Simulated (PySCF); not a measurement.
Calculation: PBE-D3(BJ)/def2-TZVP // B3LYP-D3(BJ)/def2-TZVP (PySCF 2.14.0).

```python
import json, numpy as np
from pyscf import gto, dft
from fastk import lowrank_exchange
atoms = """
C     -1.095848    -0.134985    -0.099311
C      0.234682     0.201837     0.545605
N      1.322020     0.035573    -0.262032
O      0.335734     0.589341     1.692589
H     -1.113783    -1.176584    -0.426827
H     -1.271213     0.495100    -0.973829
H     -1.887753     0.027829     0.625800
H      2.233404     0.244217     0.108722
H      1.242761    -0.282327    -1.210717
"""
def scf(charge, spin, dm0=None):
    mol = gto.M(atom=atoms, basis='def2-tzvp', ecp={}, charge=charge, spin=spin, verbose=4, max_memory=1540)
    mf = dft.KS(mol, xc='pbe').density_fit(auxbasis="def2-universal-jkfit")
    mf.disp = 'd3bj'
    mf.grids.level = 3
    mf.conv_tol = 1e-8
    mf.max_cycle = 60
    mf.kernel(dm0)
    if not mf.converged:
        mf = mf.newton().run(mf.mo_coeff, mf.mo_occ).undo_soscf()
    return mf
mf = scf(0, 0)
lowrank_exchange(mf)  # same exchange matrices as the stock routine, built faster for response steps
e, occ = np.ravel(mf.mo_energy), np.ravel(mf.mo_occ)
ev = 27.211386245988
occupied, empty = np.sort(e[occ > 0]) * ev, np.sort(e[occ == 0]) * ev
print("highest occupied levels (eV):", np.round(occupied[-6:], 3))
print("lowest empty levels (eV):", np.round(empty[:6], 3))
res = dict(converged=bool(mf.converged), energy=mf.e_tot, dispersion=float(mf.get_dispersion()) if mf.do_disp() else 0.0, nlc=bool(mf.do_nlc()), nao=mf.mol.nao, cycles=mf.cycles,
           occupied=occupied[-8:].tolist(), empty=empty[:8].tolist(), dipole=mf.dip_moment().tolist(), s2=float(mf.spin_square()[0]),
           mulliken=mf.mulliken_pop(verbose=3)[1].tolist(), meta_lowdin=mf.mulliken_meta(verbose=3)[1].tolist())
mf.grids = dft.gen_grid.Grids(mf.mol).set(level=1).build()  # coarser grid for the response steps
res["stable_to_uks"] = bool(mf.stability(internal=False, external=True, return_status=True)[3])
json.dump(res, open("result.json", "w"))
```

Output (fastk is a local helper that only speeds up exchange builds; the second block of atomic charges is the meta-Löwdin one):

```
nuclear repulsion = 121.794348761295
number of shells = 64
number of NR pGTOs = 224
number of NR cGTOs = 154
basis = def2-tzvp
ecp = {}

******** <class 'pyscf.df.df_jk.DFRKS'> ********
method = DFRKS
initial guess = minao
damping factor = 0
level_shift factor = 0
DIIS = <class 'pyscf.scf.diis.CDIIS'>
diis_start_cycle = 1
diis_space = 8
diis_damp = 0
SCF conv_tol = 1e-08
SCF conv_tol_grad = None
SCF max_cycles = 60
direct_scf = False
XC library pyscf.dft.libxc version 7.1.2
    S. Lehtola, C. Steigemann, M. J. T. Oliveira, and M. A. L. Marques,  SoftwareX 7, 1–5 (2018)
XC functionals = pbe
    J. P. Perdew, K. Burke, and M. Ernzerhof,  Phys. Rev. Lett. 77, 3865 (1996)
    J. P. Perdew, K. Burke, and M. Ernzerhof,  Phys. Rev. Lett. 78, 1396 (1997)
    J. P. Perdew, K. Burke, and M. Ernzerhof,  Phys. Rev. Lett. 77, 3865 (1996)
    J. P. Perdew, K. Burke, and M. Ernzerhof,  Phys. Rev. Lett. 78, 1396 (1997)
radial grids:
    Treutler-Ahlrichs [JCP 102, 346 (1995); DOI:10.1063/1.469408] (M4) radial grids

becke partition: Becke, JCP 88, 2547 (1988); DOI:10.1063/1.454033
grids dens level: 3
symmetrized grids: False
small_rho_cutoff = 0
Initial guess from minao.
tot grids = 105264
Calc dispersion correction with DFTD3.
Parameters: xc=pbe, version=d3bj, atm=False
init E= -209.383798321799
  HOMO = -0.316010047541166  LUMO = -0.0756403682315252  gap/eV = 6.54079
cycle= 1 E= -208.877397747423  delta_E= 0.506  |g|= 0.96  |ddm|=  2.2
  HOMO = -0.0169009786197449  LUMO = 0.0143800140437875  gap/eV = 0.85120
cycle= 2 E= -206.390921824958  delta_E= 2.49  |g|= 3.04  |ddm|= 12.5
  HOMO = -0.21537888553172  LUMO = -0.0215853385885509  gap/eV = 5.27339
cycle= 3 E= -208.972167073224  delta_E= -2.58  |g|= 0.608  |ddm|= 12.5
  HOMO = -0.218736271194388  LUMO = -0.0178341389443965  gap/eV = 5.46683
cycle= 4 E= -209.047658895076  delta_E= -0.0755  |g|= 0.262  |ddm|= 0.601
  HOMO = -0.203637586838621  LUMO = -0.0122539913599439  gap/eV = 5.20781
cycle= 5 E= -209.059603445402  delta_E= -0.0119  |g|= 0.0829  |ddm|= 0.19
  HOMO = -0.206069434982584  LUMO = -0.012566516307389  gap/eV = 5.26548
cycle= 6 E= -209.060989131631  delta_E= -0.00139  |g|= 0.0285  |ddm|= 0.0758
  HOMO = -0.207703428722002  LUMO = -0.0132989093738318  gap/eV = 5.29002
cycle= 7 E= -209.061194350239  delta_E= -0.000205  |g|= 0.00491  |ddm|= 0.0286
  HOMO = -0.207697904113122  LUMO = -0.0130623785166205  gap/eV = 5.29630
cycle= 8 E= -209.061198757305  delta_E= -4.41e-06  |g|= 0.00161  |ddm|= 0.00385
  HOMO = -0.207955590095551  LUMO = -0.0133536282915101  gap/eV = 5.29539
cycle= 9 E= -209.061199327694  delta_E= -5.7e-07  |g|= 0.000549  |ddm|= 0.00309
  HOMO = -0.207909105532234  LUMO = -0.0132859306668162  gap/eV = 5.29597
cycle= 10 E= -209.061199390617  delta_E= -6.29e-08  |g|= 0.000167  |ddm|= 0.000665
  HOMO = -0.207920886491536  LUMO = -0.0132940600897831  gap/eV = 5.29607
cycle= 11 E= -209.061199398063  delta_E= -7.45e-09  |g|= 1.63e-05  |ddm|= 0.000188
  HOMO = -0.207919820488563  LUMO = -0.0132932472913588  gap/eV = 5.29606
Extra cycle  E= -209.061199398049  delta_E= 1.44e-11  |g|= 1.8e-05  |ddm|= 2.35e-05
converged SCF energy = -209.061199398049
highest occupied levels (eV): [-10.984  -9.759  -9.568  -8.934  -6.454  -5.658]
lowest empty levels (eV): [-0.362  0.003  1.246  1.701  2.498  2.629]
Calc dispersion correction with DFTD3.
Parameters: xc=pbe, version=d3bj, atm=False
Dipole moment(X, Y, Z, Debye):  0.55491, -1.12397, -3.58206
 ** Mulliken atomic charges  **
charge of    0C =     -0.37335
charge of    1C =      0.20112
charge of    2N =     -0.37488
charge of    3O =     -0.30106
charge of    4H =      0.12660
charge of    5H =      0.12662
charge of    6H =      0.13777
charge of    7H =      0.23047
charge of    8H =      0.22670
 ** Mulliken atomic charges  **
charge of    0C =     -0.40867
charge of    1C =      0.39777
charge of    2N =     -0.42802
charge of    3O =     -0.46759
charge of    4H =      0.13297
charge of    5H =      0.13304
charge of    6H =      0.14575
charge of    7H =      0.25093
charge of    8H =      0.24382
tot grids = 33024
rhf_real2complex: lowest eigs of H = [0.55598215 0.55680105 0.55856252]
<class 'pyscf.df.df_jk.DFRKS'> wavefunction is stable in the real -> complex stability analysis
rhf_external: lowest eigs of H = [0.16872853 0.17303758 0.20267594]
<class 'pyscf.df.df_jk.DFRKS'> wavefunction is stable in the RHF/RKS -> UHF/UKS stability analysis
```

Cost: roughly 40 core-seconds.
